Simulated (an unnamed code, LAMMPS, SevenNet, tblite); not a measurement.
# Elastic constant C12 of wurtzite ZnO: levels of theory against measurement

Reference value: 118 GPa (measured, temperature not stated, not corrected to a static lattice; as tabulated in Oses et al. (2018), arXiv:1811.08464).

What do ionic model lewis1985a, ionic model lewis1985b, ReaxFF ZnOH, GFN1-xTB, SevenNet-0, LDA, PBE, PBEsol, r²SCAN, B3LYP (VWN-RPA form), HSE06, PBE0 give, and how far is each from the reference?


| level (code) | value (GPa) | cell (Å³/atom) | difference (%) |
|---|---|---|---|
| ionic model lewis1985a (rigid ions, LAMMPS) | 111 | 11.73 | -5.9 |
| ionic model lewis1985b (shell model, LAMMPS) | 95.2 | 11.47 | -19.3 |
| ReaxFF ZnOH (LAMMPS) | 114 | 12.35 | -3.4 |
| GFN1-xTB (tblite) | 39.8 | 15.51 | -66 |
| SevenNet-0 | 115 | 12.41 | -2.5 |
| LDA (unnamed code) | 139 | 11.33 | +17.8 |
| PBE (unnamed code) | 107 | 12.32 | -9.3 |
| PBEsol (unnamed code) | 124 | 11.78 | +5.1 |
| r²SCAN (unnamed code) | 129 | 11.81 | +9.3 |
| B3LYP (VWN-RPA form) (unnamed code) | 110 | 12.26 | -6.8 |
| HSE06 (unnamed code) | 121 | 11.94 | +2.5 |
| PBE0 (unnamed code) | 122 | 11.92 | +3.4 |

The reference's temperature isn't stated, so close values are not ranked against it. Off by more than 25 %, or 35 % on the side where a correction would as a rule narrow the miss (bounds picked here): GFN1-xTB (-66 %).

The reference isn't brought to a static lattice, while the calculations are for one, so the differences are not the levels' errors alone.  GFN1-xTB: the relaxed volume lies over a fifth from the starting cell. GFN1-xTB: the method was fitted mainly to molecules. Ionic model lewis1985b: the parameters are meant for octahedral cations, while zinc in wurtzite is tetrahedral. GFN1-xTB: the run uses a supercell at the zone centre in place of a k mesh. Each level is taken at its own relaxed cell. Cutoffs and k meshes differ between the levels. The unnamed code's density-functional and Hartree–Fock values are scalar-relativistic unless marked +SOC, with PAW data made under PBE.

Empirical potentials (ReaxFF ZnOH, ionic model lewis1985a, ionic model lewis1985b) are fitted to chosen data: where that held the value shown, agreement is built in, and what lay outside the fit can be far off. Machine-learned potentials (SevenNet-0) are trained on DFT data: a solid inside that data is no test of them.

Differences are worked out from the printed values.

The unnamed code is a program for electronic structure.
